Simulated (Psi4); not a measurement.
# HCN (SMILES C#N) at BHLYP/cc-pVTZ

Aim: the vertical singlet–triplet gap of HCN at BHLYP/cc-pVTZ, from 2 runs. 

Program for the calculation: Psi4 1.11.

**The experiment to reproduce.**

NIST CCCBDB quotes, for the gas: dipole moment 2.98 D.

How close the calculation comes is told below.

### Step 1. The structure to begin with

HCN has 3 atoms, charge 0, and is taken as a singlet. SMILES: `C#N`. Geometry: relaxed at PBE0-D4/def2-TZVP.

Bond lengths: C1–N2 1.146 Å, C1–H3 1.069 Å. Angles: N2–C1–H3 180.0°.

### Step 2. The energy at BHLYP/cc-pVTZ

input.json

```json
{
  "schema_name": "qcschema_input",
  "schema_version": 1,
  "molecule": {
    "schema_name": "qcschema_molecule",
    "schema_version": 2,
    "symbols": ["C", "N", "H"],
    "geometry": [-0.01058247, -0.04610932, -0.01058247, 0.47621098, 2.00499942, 0.48225811, -0.46562852, -1.9588901, -0.47148667],
    "molecular_charge": 0,
    "molecular_multiplicity": 1,
    "fix_symmetry": "c1"
  },
  "driver": "energy",
  "model": {
    "method": "bhhlyp",
    "basis": "cc-pVTZ"
  },
  "keywords": {
    "reference": "rks",
    "puream": true,
    "e_convergence": 1e-09,
    "d_convergence": 1e-08,
    "scf_type": "pk",
    "dft_radial_points": 99,
    "dft_spherical_points": 590
  }
}
```

Started as:

```sh
$ psi4 --qcschema input.json -n 1 --memory 1600MB
```

stdout:

```text
[...]
  Running in c1 symmetry.
[...]
  Nuclear repulsion =   24.044168538358168
[...]
  Multiplicity = 1
[...]
  Nalpha       = 7
  Nbeta        = 7
[...]
    Number of basis functions: 74
[...]
   @RKS iter   1:   -93.30826555899881   -6.30310e-01   6.31567e-03 DIIS/ADIIS
[...]
   @RKS iter   9:   -93.40192617475704   -9.74865e-12   4.83853e-09 DIIS
[...]
    Orbital Energies [Eh]
    ---------------------
    Doubly Occupied:
       1A    -14.828349     2A    -10.641580     3A     -1.055248
       4A     -0.694939     5A     -0.469235     6A     -0.427301
       7A     -0.427301
[...]
  @RKS Final Energy:   -93.40192617475704
   => Energetics <=
    Nuclear Repulsion Energy =             24.0441685383581678
    One-Electron Energy =                -173.1012109848946352
    Two-Electron Energy =                  62.1811917057463504
    DFT Exchange-Correlation Energy =      -6.5260754339669349
    Empirical Dispersion Energy =           0.0000000000000000
    VV10 Nonlocal Energy =                  0.0000000000000000
    Total Energy =                        -93.4019261747570368
[...]
 Multipole Moments:
 ------------------------------------------------------------------------------------
     Multipole            Electronic (a.u.)      Nuclear  (a.u.)        Total (a.u.)
 ------------------------------------------------------------------------------------
 L = 1.  Multiply by 2.5417464519 to convert [e a0] to [Debye]
 Dipole X            :         -0.0969967            0.4862544            0.3892577
 Dipole Y            :          0.2872791           -1.4432382           -1.1559591
 Dipole Z            :          0.0000000           -0.0000000            0.0000000
 Magnitude           :                                                    1.2197389
[...]
```

The result, in JSON:

```text
{
 "driver": "energy",
 "model": {
  "method": "bhhlyp",
  "basis": "cc-pVTZ"
 },
 "success": true,
 "return_result": -93.40192617475704,
 "properties": {
  "calcinfo_nbasis": 74,
  "calcinfo_nmo": 74,
  "calcinfo_nalpha": 7,
  "calcinfo_nbeta": 7,
  "calcinfo_natom": 3,
  "nuclear_repulsion_energy": 24.044168538358168,
  "return_energy": -93.40192617475704,
  "scf_one_electron_energy": -173.10121098489464,
  "scf_two_electron_energy": 62.18119170574635,
  "scf_xc_energy": -6.526075433966935,
  "scf_dipole_moment": [0.3892576934325418, -1.1559591038943227, 5.952815513687355e-13],
  "scf_total_energy": -93.40192617475704,
  "scf_iterations": 9
 }
}
```

Run time: 16 s. Hardware: 1 thread of AMD EPYC (Zen 3), shared host; peak memory 0.62 GiB.

### Step 3. The triplet

chn.in

```
memory 1600 mb

molecule geom {
  0 3
  C     -0.005600    -0.024400    -0.005600
  N      0.252000     1.061000     0.255200
  H     -0.246400    -1.036600    -0.249500
  units angstrom
  symmetry c1
}

set basis cc-pVTZ
set reference uks
set puream true
set e_convergence 1e-09
set d_convergence 1e-08
set scf_type pk
set dft_radial_points 99
set dft_spherical_points 590
set maxiter 100

result, w = energy('bhhlyp', return_wfn=True)
print_variables()
```

Started as:

```sh
$ psi4 chn.in chn.out -n 1
```

chn.out:

```text
[...]
  Running in c1 symmetry.
[...]
  Nuclear repulsion =   24.044168574042338
[...]
  Multiplicity = 3
[...]
  Nalpha       = 8
  Nbeta        = 6
[...]
    Number of basis functions: 74
[...]
   @UKS iter   1:   -93.04375646257252   -3.65801e-01   5.48307e-03 DIIS/ADIIS
[...]
   @UKS iter  15:   -93.11813515313857   -4.12115e-13   3.55503e-09 DIIS
[...]
   @S^2 Observed:                2.018218336E+00
[...]
    Orbital Energies [Eh]
    ---------------------
    Alpha Occupied:
       1A    -14.885911     2A    -10.640353     3A     -1.101178
       4A     -0.697842     5A     -0.605698     6A     -0.507514
       7A     -0.466153     8A     -0.160045
    Alpha Virtual:
       9A      0.042343    10A      0.095615    11A      0.158835
      12A      0.335117    13A      0.348337    14A      0.353341
      15A      0.464771    16A      0.507856    17A      0.535375
      18A      0.549028    19A      0.699571    20A      0.700737
      21A      0.748784    22A      0.757966    23A      0.845251
      24A      0.980694    25A      1.219130    26A      1.219808
[...]
  @UKS Final Energy:   -93.11813515313857
   => Energetics <=
    Nuclear Repulsion Energy =             24.0441685740423381
    One-Electron Energy =                -172.5960752477867004
    Two-Electron Energy =                  61.9624984051597920
    DFT Exchange-Correlation Energy =      -6.5287268845540005
    Empirical Dispersion Energy =           0.0000000000000000
    VV10 Nonlocal Energy =                  0.0000000000000000
    Total Energy =                        -93.1181351531385673
[...]
 Multipole Moments:
 ------------------------------------------------------------------------------------
     Multipole            Electronic (a.u.)      Nuclear  (a.u.)        Total (a.u.)
 ------------------------------------------------------------------------------------
 L = 1.  Multiply by 2.5417464519 to convert [e a0] to [Debye]
 Dipole X            :         -0.4161555            0.4862543            0.0700988
 Dipole Y            :          1.2376308           -1.4432382           -0.2056074
 Dipole Z            :         -0.0000000            0.0000000           -0.0000000
 Magnitude           :                                                    0.2172285
[...]
```

Run time: 31 s. Hardware: 1 thread of AMD EPYC (Zen 3), shared host; peak memory 0.63 GiB.

### Step 4. Results

Level: BHLYP/cc-pVTZ.

```
                                        quantity         value
                           singlet: total energy  -93.40193 Eh
                          singlet: dipole moment        3.10 D
                            singlet: HOMO energy     -11.63 eV
                            singlet: LUMO energy       1.64 eV
                          singlet: HOMO–LUMO gap      13.27 eV
                           triplet: total energy  -93.11814 Eh
                          triplet: dipole moment        0.55 D
     triplet: HOMO energy (highest over α and β)      -4.36 eV
                                   triplet: ⟨S²⟩         2.018
vertical energy of the triplet above the singlet      7.722 eV
```

In words: At this shape the triplet lies 7.72 eV (178 kcal/mol) above the singlet. At BHLYP/cc-pVTZ: Experiment gives 2.98 D for the dipole moment (NIST CCCBDB), so the computed value is 0.12 D (4 %) too high.
